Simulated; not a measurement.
**CHP (singlet): correlated methods under varied settings at scale of all distances = 1.480**

What do other methods and options give for CHP (singlet) at this geometry, and how long do they take?

Program: an electronic-structure code, Gaussian basis. Level of theory: the settings change from run to run. These are calculated values, not measurements.

9 further runs of the same task are left out: 8 that didn't finish, 1 set aside as unsound or not needed.

### Step 1. The system

The geometry derives from a PBE0/def2-TZVP stationary point (not a proven minimum). All distances are scaled together.

3 atoms, charge 0, spin multiplicity 1.

Atoms are counted from 1 here; the program's logs count them from 0.

No contacts short enough for the rule that draws bonds.

### Step 2. MRCISD+Q(relaxed)(2,9)/6-31G

File in.yaml:

```yaml
crystal:
  periodic: [false, false, false]
  atoms:
    - {symbol: C, position_ang: [0.000000, 0.000000, 0.225552]}
    - {symbol: P, position_ang: [0.000000, 0.000000, -2.039736]}
    - {symbol: H, position_ang: [0.000000, 0.000000, 1.814184]}
basis:
  gaussian: {orbitals: 6-31G}
correlation: {method: fic_mrcisd_q_relaxed, electrons: valence, active_space: {window: {electrons: 2, orbitals: 9}, states: [{multiplicity: 1, weights: [0.5, 1]}, {multiplicity: 3, weights: [1]}]}}
```

Run with:

```
$ dft run in.yaml --threads 1 --pin off --events-out ev --progress --plain --max-ram 2393MiB
```

Standard output (excerpt; [...] marks lines left out):

```text
Functional definition: HF
  name "HF"
  cite "Fock, Z. Phys. 61, 126 (1930) doi:10.1007/BF01340294"
  parent pbe
[...]
494 factors; integrals over basis functions are off by at most 5.5e-8 eV
[...]
mean field -10307.07495262 eV, -378.7780181223 hartree, gradient 1.3e-6 eV, S^2 0.000000; 8 other end points of the search recorded, 0 dependent functions left out; unrestricted orbitals would lower it
reference -10307.07495262 eV, -378.7780181223 hartree; 11, 11 occupied and 13, 13 virtual orbitals, 494 factors
state -10309.10327631 eV, -378.8525576434 hartree
state -10308.00836106 eV, -378.8123202500 hartree
contracted CI cycle   1: correlation -0.00000000 eV, -0.0000000000 hartree, residual 1.16e1 eV
contracted CI cycle   2: correlation -3.25688598 eV, -0.1196883521 hartree, residual 3.97e0 eV
contracted CI cycle   3: correlation -3.80912904 eV, -0.1399829104 hartree, residual 2.42e0 eV
contracted CI cycle   4: correlation -3.99697236 eV, -0.1468860251 hartree, residual 1.50e0 eV
contracted CI cycle   5: correlation -4.08397444 eV, -0.1500832923 hartree, residual 9.59e-1 eV
contracted CI cycle   6: correlation -4.11623092 eV, -0.1512686962 hartree, residual 5.70e-1 eV
contracted CI cycle   7: correlation -4.12560187 eV, -0.1516130723 hartree, residual 3.18e-1 eV
contracted CI cycle   8: correlation -4.12827008 eV, -0.1517111272 hartree, residual 1.38e-1 eV
contracted CI cycle   9: correlation -4.12879757 eV, -0.1517305120 hartree, residual 6.36e-2 eV
[...]
state -10308.00836106 eV, -378.8123202500 hartree; corrected -10311.73958158 eV, -378.9494400749 hartree
state -10308.53209940 eV, -378.8315672788 hartree
contracted CI cycle   1: correlation 0.00000000 eV, 0.0000000000 hartree, residual 1.13e1 eV
contracted CI cycle   2: correlation -3.08331782 eV, -0.1133098401 hartree, residual 3.70e0 eV
contracted CI cycle   3: correlation -3.61734102 eV, -0.1329348304 hartree, residual 1.87e0 eV
contracted CI cycle   4: correlation -3.75982654 eV, -0.1381710769 hartree, residual 1.10e0 eV
contracted CI cycle   5: correlation -3.81337063 eV, -0.1401387859 hartree, residual 6.49e-1 eV
contracted CI cycle   6: correlation -3.82650938 eV, -0.1406216260 hartree, residual 2.62e-1 eV
contracted CI cycle   7: correlation -3.82868311 eV, -0.1407015091 hartree, residual 9.76e-2 eV
contracted CI cycle   8: correlation -3.82899178 eV, -0.1407128525 hartree, residual 3.83e-2 eV
contracted CI cycle   9: correlation -3.82904166 eV, -0.1407146855 hartree, residual 1.74e-2 eV
contracted CI cycle  10: correlation -3.82905264 eV, -0.1407150892 hartree, residual 8.27e-3 eV
contracted CI cycle  11: correlation -3.82905493 eV, -0.1407151732 hartree, residual 3.58e-3 eV
contracted CI cycle  12: correlation -3.82905533 eV, -0.1407151880 hartree, residual 1.48e-3 eV
contracted CI cycle  13: correlation -3.82905540 eV, -0.1407151905 hartree, residual 5.98e-4 eV
contracted CI cycle  14: correlation -3.82905541 eV, -0.1407151909 hartree, residual 2.18e-4 eV
state -10308.53209940 eV, -378.8315672788 hartree; corrected -10313.54140765 eV, -379.0156559615 hartree
WARN: 4 active orbitals are nearly empty or full. The corrections depend on them more than the energy does, and are more stable in an active space without them
Total energy: -10313.04748806 eV, -378.9975047516 hartree
```

Wall time 14 s (1 thread of Arm Neoverse V1, shared host); peak memory 0.31 GiB.

From the report: 53 determinants; active occupations (of the averaged states) 1.06, 0.54, 0.40, 0.00, 0.00, 0.00, 0.00, 0.00, 0.00. The report marks this result as in doubt.

### Step 3. BCCD(T) on RHF/def2-mTZVP

File in.yaml:

```yaml
crystal:
  periodic: [false, false, false]
  atoms:
    - {symbol: C, position_ang: [0.000000, 0.000000, 0.225552]}
    - {symbol: P, position_ang: [0.000000, 0.000000, -2.039736]}
    - {symbol: H, position_ang: [0.000000, 0.000000, 1.814184]}
basis:
  gaussian: {orbitals: def2-mTZVP}
magnetization: {spin_polarized: false}
correlation: {method: bccd_t, electrons: outside_noble_gas}
```

The command is unchanged.

Standard output (excerpt; [...] marks lines left out):

```text
Functional definition: HF
  name "HF"
  cite "Fock, Z. Phys. 61, 126 (1930) doi:10.1007/BF01340294"
  parent pbe
[...]
383 factors; integrals over basis functions are off by at most 6.6e-4 eV
[...]
mean field -10308.31868104 eV, -378.8237242989 hartree, gradient 2.4e-6 eV, S^2 0.000000; 9 other end points of the search recorded, 0 dependent functions left out; unrestricted orbitals would lower it
[...]
determinant -10308.31868104 eV, -378.8237242989 hartree, with singles and doubles -10317.16185005 eV, -379.1487047657 hartree
determinant -10308.02373064 eV, -378.8128850715 hartree, with singles and doubles -10316.99839825 eV, -379.1426980230 hartree
determinant -10306.23687383 eV, -378.7472192949 hartree, with singles and doubles -10312.60671229 eV, -378.9813065408 hartree
determinant -10304.09297027 eV, -378.6684322922 hartree, with singles and doubles -10311.92945797 eV, -378.9564179037 hartree
determinant -10308.31868104 eV, -378.8237242989 hartree, with singles and doubles -10317.15908289 eV, -379.1486030745 hartree
determinant -10308.02373064 eV, -378.8128850715 hartree, with singles and doubles -10317.00173944 eV, -379.1428208095 hartree
[...]
unrestricted determinant -10311.90079878 eV, -378.9553646979 hartree, S^2 2.1662
6 core orbitals not correlated: weight in the atoms' cores, before any rotation towards them, 1.000 or more for the frozen orbitals, at most 0.000 for the correlated occupied ones
reference -10308.02373064 eV, -378.8128850715 hartree; 5, 5 occupied and 33, 33 virtual orbitals, 383 factors
second order -8.94330653 eV of doubles, -0.00000000 eV of singles
cycle   1  -8.42113914 eV  change    5.6e-1 eV  update   1.7e-1
[...]
cycle  15  -8.87532373 eV  change   -5.9e-6 eV  update   9.1e-7
perturbative correction -1.30367753 eV, -0.0479092655 hartree
WARN: the results are in doubt because among natural orbitals full CI differs from the method by -0.125 eV
Total energy: -10318.20273190 eV, -379.1869564682 hartree
In doubt: among natural orbitals full CI differs from the method by -0.125 eV
```

It took 2.9 s on 1 thread of Arm Neoverse V1, shared host.

From the report: correlation -10.1790 eV; largest double amplitude 0.27. Mind the lines of doubt at the end of the log.

### Step 4. CCSD(T) on RHF/6-31++G**

in.yaml: that of step 3 with these lines changed.

```diff
@@ -7,4 +7,4 @@
 basis:
-  gaussian: {orbitals: def2-mTZVP}
+  gaussian: {orbitals: "6-31++G**"}
 magnetization: {spin_polarized: false}
-correlation: {method: bccd_t, electrons: outside_noble_gas}
+correlation: {method: ccsd_t, electrons: outside_noble_gas}
```

Launched as before.

Standard output (excerpt; [...] marks lines left out):

```text
Functional definition: HF
  name "HF"
  cite "Fock, Z. Phys. 61, 126 (1930) doi:10.1007/BF01340294"
  parent pbe
[...]
419 factors; integrals over basis functions are off by at most 9.1e-4 eV
[...]
mean field -10307.62851852 eV, -378.7983612940 hartree, gradient 7.7e-6 eV, S^2 0.000000; 9 other end points of the search recorded, 0 dependent functions left out; unrestricted orbitals would lower it
[...]
determinant -10307.62851852 eV, -378.7983612940 hartree, with singles and doubles -10316.43375108 eV, -379.1219476223 hartree
determinant -10307.35587055 eV, -378.7883416659 hartree, with singles and doubles -10316.26511647 eV, -379.1157504147 hartree
determinant -10305.52073814 eV, -378.7209017938 hartree, with singles and doubles -10311.83346411 eV, -378.9528901942 hartree
determinant -10303.44676344 eV, -378.6446846292 hartree, with singles and doubles -10311.29201127 eV, -378.9329921694 hartree
determinant -10307.62851852 eV, -378.7983612940 hartree, with singles and doubles -10316.42762901 eV, -379.1217226404 hartree
determinant -10307.62851852 eV, -378.7983612940 hartree, with singles and doubles -10316.42155315 eV, -379.1214993566 hartree
determinant -10307.35587055 eV, -378.7883416659 hartree, with singles and doubles -10316.26876028 eV, -379.1158843222 hartree
unrestricted determinant -10311.18535400 eV, -378.9290725870 hartree, S^2 2.1639
6 core orbitals not correlated: weight in the atoms' cores, before any rotation towards them, 1.000 or more for the frozen orbitals, at most 0.000 for the correlated occupied ones
reference -10307.35587055 eV, -378.7883416659 hartree; 5, 5 occupied and 37, 37 virtual orbitals, 419 factors
second order -8.86534213 eV of doubles, -0.00000000 eV of singles
cycle   1  -6.92521972 eV  change     1.7e0 eV  update   3.9e-1
[...]
cycle  15  -8.91287891 eV  change   -4.4e-6 eV  update   1.5e-6
perturbative correction -1.15243769 eV, -0.0423513041 hartree
WARN: these amplitudes may be one of several solutions (largest doubles amplitude 0.26, level shift 0.50 eV)
Total energy: -10317.42118714 eV, -379.1582352283 hartree
```

Run time: 3.3 s. Hardware: 1 thread of Arm Neoverse V1, shared host.

From the report: correlation -10.0653 eV; T1 0.088; largest double amplitude 0.26. The report flags that the cluster equations may have other roots.

### Step 5. The runs in one table

 † marks a result that the program doubts.

```
                                                  level         correlated  functions  energy (eV)   time
MRCISD+Q(relaxed)(2,9)/6-31G (mean of several states) †            valence         24  -10313.0475   14 s
                            BCCD(T) on RHF/def2-mTZVP †  outside noble gas         44  -10318.2027  2.9 s
                             CCSD(T) on RHF/6-31++G** †  outside noble gas         48  -10317.4212  3.3 s
```

### Step 6. Results

```
quantity                                                          value
    runs                                                              3
quickest                             BCCD(T) on RHF/def2-mTZVP †, 2.9 s
 slowest  MRCISD+Q(relaxed)(2,9)/6-31G (mean of several states) †, 14 s
```

What this shows: Total energies in different bases, with other cores or another treatment of relativity can't be set against each other. MRCISD+Q(relaxed)(2,9)/6-31G (mean of several states) † took 5 times as long as BCCD(T) on RHF/def2-mTZVP †; the jobs differ in more than the method.
